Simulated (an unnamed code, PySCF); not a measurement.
For zinc-blende AlAs, PBEsol in the unnamed code (plane waves, PAW) gives:

| Property | Value |
|---|---|
| lattice parameter a | 5.675 Å |
| bulk modulus | 72.1 GPa |
| cohesive energy | 4.05 eV/atom |

**Question.** What does CCSD (GTH pseudopotentials, Gaussian basis; PySCF) give for the same quantities?

**Answer.** 
- lattice constant a: 5.636 Å (drops by 0.7 %)
- bulk modulus: 78.6 GPa (goes up by 9.0 %)
- cohesive energy: 3.80 eV/atom (shrinks by 0.25 eV/atom)

For comparison: lattice constant a 5.649 Å (measured, static lattice: zero-point anharmonic expansion removed; as tabulated in Mejia-Rodriguez and Trickey (2018), arXiv:1807.09216); bulk modulus 75 GPa (measured, 0 K value with the zero-point phonon effect removed; as tabulated in Mejia-Rodriguez and Trickey (2018), arXiv:1807.09216); cohesive energy 3.82 eV/atom (measured, static lattice: zero-point vibration energy added, our sources range from 3.82 to 4.00; as tabulated in Mejia-Rodriguez and Trickey (2018), arXiv:1807.09216).

Changes are worked out from the printed values.

Unless a cell is named, each level is at its own relaxed cell (PBEsol 22.84, CCSD 22.38 Å³/atom).

The unnamed code's density-functional and Hartree–Fock values are scalar-relativistic unless marked +SOC, with PAW data made under PBE.

The unnamed code is an electronic-structure program.
